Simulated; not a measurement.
A short materials screen. A wave plate or polarising prism needs a large difference between the ordinary and extraordinary index, and a gap wide enough to pass the light.

The reference row is α-quartz SiO2. Wavelength 1550 nm, with the indices taken from ε∞; only gaps 0.6 eV or more above the photon energy were drawn.

Where the numbers come from: ε∞ across c, ε∞ along c: LDA, linear response; gap: HSE06, on its own or a semilocal cell. Cells of the HSE06 gaps: the r²SCAN cell for GaAlN2 (P3m1, hP4), α-quartz SiO2, ZnS (R3m, hR6); the r²SCAN+D4 cell for hexagonal BN, WSe2, MoS2; its own cell for sapphire, TiO2; the PBE+D3(BJ) cell for HfS2, SnS2; the LDA cell for GaSe (P6₃/mmc, hP8), GaS.

Model phases, started by placing the elements on a structure type or from a typed cell, with no claim that they are known: GaSe (P6₃/mmc, hP8). Runs started from generated or typed cells of the structure named: hexagonal BN; sapphire (for some of its values); HfS2 (for some of its values); SnS2 (for some of its values); WSe2 (for some of its values); GaS; MoS2; TiO2. No claim is made that these are known or stable phases: GaAlN2 (P3m1, hP4); ZnS (R3m, hR6). Spin–orbit coupling is left out unless named; in separate runs it moves the gap by WSe2 −0.08 eV (r²SCAN); it moves the gap of GaAlN2 (P3m1, hP4), HfS2, SnS2, MoS2 by under 0.05 eV; no shift is given for GaSe (P6₃/mmc, hP8), GaS. LDA has no dispersion term, so the spacing of layers, chains or molecules in hexagonal BN, HfS2, SnS2, WSe2, GaSe (P6₃/mmc, hP8), GaS, MoS2 can be off by several percent.

| crystal | ε∞ across c | ε∞ along c | E_g (eV) | measured gap (eV) |
|---|---|---|---|---|
| GaAlN2 (P3m1, hP4) | 4.973 | 5.147 | 4.21 | – |
| hexagonal BN | 4.891 | 2.853 | 5.54 | 6.43 |
| sapphire (α-Al2O3) | 3.246 | 3.206 | 8.16 | – |
| HfS2 (CdI2 type) | 12.21 | 6.758 | 1.65 | 1.80 |
| α-quartz SiO2, reference | 2.524 | 2.558 | 7.78 | – |
| SnS2 (CdI2 type) | 9.427 | 7.881 | 2.08 | 2.18 |
| WSe2 (P6₃/mmc) | 15.32 | 8.062 | 1.53 | 1.20 |
| GaSe (P6₃/mmc, hP8) | 8.541 | 7.222 | 1.81 | – |
| GaS (P6₃/mmc) | 7.268 | 5.809 | 2.21 | 2.50 |
| MoS2 (R3m) | 15.69 | 7.745 | 1.42 | – |
| ZnS (R3m, hR6) | 6.112 | 6.199 | 3.42 | – |
| TiO2 (anatase) | 6.875 | 6.271 | 3.71 | 3.42 |

The figures follow from the printed values by these rules: n_o = √(ε∞ across c); n_e = √(ε∞ along c); Δn = n_e − n_o; zero-order plate = λ/(4|Δn|).

Problem. Compute n_o, n_e, Δn and plate thickness for GaS, showing the steps.

Solution. 
- n_o = √7.268 = 2.6959
- n_e = √5.809 = 2.4102
- Δn = 2.4102 − 2.6959 = −0.2857
- plate thickness: 1550 nm/(4 × |−0.2857|) = 1.4 μm

Problem. Which order results for plate thickness (thinnest first)?

Solution. The same steps for every row:

| crystal | n_o | n_e | Δn | quarter-wave plate (μm) |
|---|---|---|---|---|
| GaAlN2 (P3m1, hP4) | 2.2300 | 2.2687 | 0.0387 | 10 |
| hexagonal BN | 2.2116 | 1.6891 | −0.5225 | 0.74 |
| sapphire (α-Al2O3) | 1.8017 | 1.7905 | −0.0112 | 35 |
| HfS2 (CdI2 type) | 3.4943 | 2.5996 | −0.8947 | 0.43 |
| α-quartz SiO2, reference | 1.5887 | 1.5994 | 0.0107 | 36 |
| SnS2 (CdI2 type) | 3.0703 | 2.8073 | −0.2630 | 1.5 |
| WSe2 (P6₃/mmc) | 3.9141 | 2.8394 | −1.0747 | 0.36 |
| GaSe (P6₃/mmc, hP8) | 2.9225 | 2.6874 | −0.2351 | 1.6 |
| GaS (P6₃/mmc) | 2.6959 | 2.4102 | −0.2857 | 1.4 |
| MoS2 (R3m) | 3.9611 | 2.7830 | −1.1781 | 0.33 |
| ZnS (R3m, hR6) | 2.4722 | 2.4898 | 0.0176 | 22 |
| TiO2 (anatase) | 2.6220 | 2.5042 | −0.1178 | 3.3 |

In order of plate thickness, thinnest first: MoS2 (0.33 ± 0.027) ≈ WSe2 (0.36 ± 0.029), HfS2 (0.43 ± 0.035), hexagonal BN (0.74 ± 0.060), GaS (1.4 ± 0.12) ≈ SnS2 (1.5 ± 0.13) ≈ GaSe (P6₃/mmc, hP8) (1.6 ± 0.15), TiO2 (3.3 ± 0.37), GaAlN2 (P3m1, hP4) (10 ± 2.2), ZnS (R3m, hR6) (22 ± 11) ≈ sapphire (35 ± 20) ≈ α-quartz SiO2 (36 ± 19). The ± follows from allowances picked for this note (ε∞ across c 0.5 %, ε∞ along c 0.5 %, 8 % for the model), carried to first order and added in quadrature; ≈ joins neighbours closer than their two ± added in quadrature. At the edge of that rule, so that a last digit could turn the call: GaAlN2 (P3m1, hP4) and ZnS (R3m, hR6). 9 of the 11 others clearly beat the reference on this figure.

Positive uniaxial (n_e over n_o): GaAlN2 (P3m1, hP4), α-quartz SiO2, ZnS (R3m, hR6). Negative: hexagonal BN, sapphire, HfS2, SnS2, WSe2, GaSe (P6₃/mmc, hP8), GaS, MoS2, TiO2.

Gap, computed minus measured: hexagonal BN −0.89 eV, HfS2 −0.15 eV, SnS2 −0.10 eV, WSe2 +0.33 eV, GaS −0.29 eV, TiO2 +0.29 eV.

ε∞ is the long-wavelength electronic value; dispersion raises indices towards the gap. A plate needs the c axis in its plane, while layered crystals cleave across c. Where several phases of a formula are at hand, those over 0.1 eV/atom above the lowest were not drawn (by r²SCAN where it compared them, else by the largest value; a layered or molecular lowest phase counts only with a dispersion term); other phases could lie lower still. Crystals of Pb, Bi, Tl or Hg, those whose gap spin–orbit coupling moves by over 0.3 eV, and those of Te, I or Sb with no such test at hand were not drawn. Each row is the phase named, which need not be the stable one under ambient conditions. Rows were sampled with a lean to familiar crystals, related or not, whatever their agreement with measurement; tables with many equal figures were not kept. Limits of the draw: |Δn| over 0.006; no unfamiliar magnets, and cubic perovskites only if shown or known to be stable. As a rule kept out of such tables: 4f compounds, open-shell compounds run without a Hubbard term, cells found unstable in the tests at hand, cells close to a higher symmetry, and runs set to a pressure or over 12 % in volume from the crystal's fullest run. A dash marks a value that is not given here.

A measured value of the kinds listed is shown where the reference table holds a checked lead value of that kind for the structure, not marked there as doubtful, approximate or recalled, whatever its agreement with ours; values from the Materials Project, the COD, web pages and sources after 2024 are not used, and direct gaps only where our runs find the gap direct. Measured values: hexagonal BN gap (VBM→CBM, indirect; static lattice; zero-temperature vibrational correction of 0.35 eV (computed, DFT) added back), as given in Hunt et al. 2020, arXiv:2003.06608. HfS2 gap (fundamental, indirect; temperature not stated), as given in Rybak et al. 2022, arXiv:2210.12074. SnS2 gap (indirect; temperature not stated), as given in Gonzalez et al. 2016, arXiv:1609.04381. WSe2 gap (bulk 2H; room temperature), as given in Bastos et al. 2019, arXiv:1903.08112. GaS gap (compiled measured gap; kind and temperature not stated; temperature not stated), as given in Kothakonda et al. 2022, arXiv:2208.02841. TiO2 gap (gap of extended states, from the Urbach tail; 0 K or low temperature), as given in Kang et al. 2010, arXiv:1006.4085. Differences from them hold thermal and zero-point effects unless the basis says static lattice.
